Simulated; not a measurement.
# [B2H7]-: trial inputs and their diagnosis

2 inputs were typed for [B2H7]-. Each is run as it stands; the log then has to tell whether the result can be used.

Program: an electronic-structure code, Gaussian basis. Level of theory: the settings change from run to run. These are calculated values, not measurements.

1 further run of the same task is left out (it didn't finish). Runs told in other sessions of the task aren't counted.

### 1 The molecule

An earlier PBE0-D4 in a triple-zeta def2 set relaxation fixed the geometry.

9 atoms, charge -1, spin multiplicity 1.

Atoms are counted from 1 here; the program's logs count them from 0.

Bond lengths: B1–H2 1.313 Å, B1–H4 1.225 Å, B1–H5 1.215 Å, B1–H6 1.209 Å, H2–B3 1.313 Å, B3–H7 1.216 Å, B3–H8 1.225 Å, B3–H9 1.209 Å. Angles: H2–B1–H4 93.9°, H2–B1–H5 106.1°, H2–B1–H6 115.1°, H4–B1–H5 112.8°, H4–B1–H6 112.5°, H5–B1–H6 114.6°, B1–H2–B3 120.8°, H2–B3–H7 105.9°, H2–B3–H8 94.0°, H2–B3–H9 115.2°, H7–B3–H8 112.8°, H7–B3–H9 114.6°, H8–B3–H9 112.5°.

As a file:

```xyz
9

B     0.8680    0.3591   -0.6491
H    -0.1698    0.5971    0.1191
B    -0.8592   -0.3897    0.6430
H     0.7728    1.4224   -1.2491
H     1.8325    0.3203    0.0896
H     0.7555   -0.5975   -1.3805
H    -1.7500   -0.6305   -0.1484
H    -1.2416    0.2716    1.6001
H    -0.2082   -1.3529    0.9755
```

### 2 Attempt 1

File in.yaml:

```yaml
crystal:
  periodic: [false, false, false]
  atoms:
    - {symbol: B, position_ang: [0.897386, 0.391342, -0.682330]}
    - {symbol: H, position_ang: [-0.166056, 0.610281, 0.114369]}
    - {symbol: B, position_ang: [-0.835067, -0.378969, 0.612760]}
    - {symbol: H, position_ang: [0.745483, 1.388625, -1.277705]}
    - {symbol: H, position_ang: [1.863854, 0.266705, 0.115776]}
    - {symbol: H, position_ang: [0.747146, -0.521750, -1.407197]}
    - {symbol: H, position_ang: [-1.710897, -0.626579, -0.157759]}
    - {symbol: H, position_ang: [-1.232180, 0.236999, 1.592307]}
    - {symbol: H, position_ang: [-0.250312, -1.343706, 0.948538]}
basis:
  gaussian: {orbitals: "6-31++G**"}
total_charge: -1
hamiltonian: {xc: {name: HF}}
correlation: {method: mp2, frozen_orbitals: {B: 0}}
```

On the command line:

```
> dft run in.yaml --threads 4 --pin off --events-out ev --progress --plain --max-ram 3916MiB
```

Output:

```text
Functional definition: HF
  name "HF"
  cite "Fock, Z. Phys. 61, 126 (1930) doi:10.1007/BF01340294"
  parent pbe
  exchange = exact_x
  correlation = 0
Error: "frozen_orbitals" has no count for H
```

Wall time 0.05 s (4 threads of Arm Neoverse V1, shared host).

What is wrong: Refused before any calculation. Frozen orbitals are typed for one element alone, and the program wants a count for each. Its coordinates are also moved off the relaxed structure (shortest distance 1.17 Å, against 1.21 Å), and have to be restored too. Fix: leave frozen_orbitals out, or give every element a count that its core really has.

### 3 Attempt 2

File in.yaml:

```yaml
crystal:
  periodic: [false, false, false]
  atoms:
    - {symbol: B, position_ang: [0.868019, 0.359066, -0.649125]}
    - {symbol: H, position_ang: [-0.169782, 0.597123, 0.119058]}
    - {symbol: B, position_ang: [-0.859245, -0.389692, 0.642983]}
    - {symbol: H, position_ang: [0.772837, 1.422366, -1.249105]}
    - {symbol: H, position_ang: [1.832493, 0.320337, 0.089564]}
    - {symbol: H, position_ang: [0.755497, -0.597450, -1.380488]}
    - {symbol: H, position_ang: [-1.750012, -0.630493, -0.148432]}
    - {symbol: H, position_ang: [-1.241629, 0.271615, 1.600051]}
    - {symbol: H, position_ang: [-0.208167, -1.352872, 0.975504]}
basis:
  gaussian: {orbitals: ANO-RCC-VTZP}
total_charge: -1
magnetization: {spin_polarized: true, initial_magnetization: 2}
hamiltonian: {xc: {name: B3LYP-D3}}
scf: {lower_state_search: full}
output: {forces: true}
```

Launched as before.

Output:

```text
Error: YAML parse error: error: line 17 column 19: hamiltonian.xc: no functional is named "B3LYP-D3"; the names, which are not case-sensitive, are SVWN5, SPW92, PBE, PBE0, PBEsol, revPBE, revPBE0, RPBE, rPW86-PBE, HSE06, wPBEh, LC-wPBE, HISS, HF, BLYP, B3LYP, B3LYP5, BHLYP, CAM-B3LYP, r2SCAN, r2SCANh, r2SCAN0, r2SCAN50, B97, wB97, wB97X, wB97X-V, B97M-V, wB97M-V, B2PLYP, B2GP-PLYP, PBE0-DH, PBE-QIDH
  --> <input>:17:19
   |
15 | total_charge: -1
16 | magnetization: {spin_polarized: true, initial_magnetization: 2}
17 | hamiltonian: {xc: {name: B3LYP-D3}}
   |                   ^ hamiltonian.xc: no functional is named "B3LYP-D3"; the names, which are not case-sensitive, are SVWN5, SPW92, PBE, PBE0, PBEsol, revPBE, revPBE0, RPBE, rPW86-PBE, HSE06, wPBEh, LC-wPBE, HISS, HF, BLYP, B3LYP, B3LYP5, BHLYP, CAM-B3LYP, r2SCAN, r2SCANh, r2SCAN0, r2SCAN50, B97, wB97, wB97X, wB97X-V, B97M-V, wB97M-V, B2PLYP, B2GP-PLYP, PBE0-DH, PBE-QIDH
18 | scf: {lower_state_search: full}
19 | output: {forces: true}
   |
```

It took 0.05 s on 4 threads of Arm Neoverse V1, shared host.

Diagnosis: The program refused the input. The method's name isn't one that the program takes here. It also asks for charge -1 and multiplicity 3, another species or state than the molecule above. Cure: name a functional that the program knows, and set charge and spin to those of the species named.

### 4 Summary

| attempt | level | ended | cause | time |
| --- | --- | --- | --- | --- |
| 1 | MP2/6-31++G** | refused | frozen orbitals are typed for one element alone, and the program wants a count for each | 0.05 s |
| 2 | B3LYP-D3/ANO-RCC-VTZP | refused | the method's name isn't one that the program takes here | 0.05 s |

2 refused. A refusal costs next to no computing time.
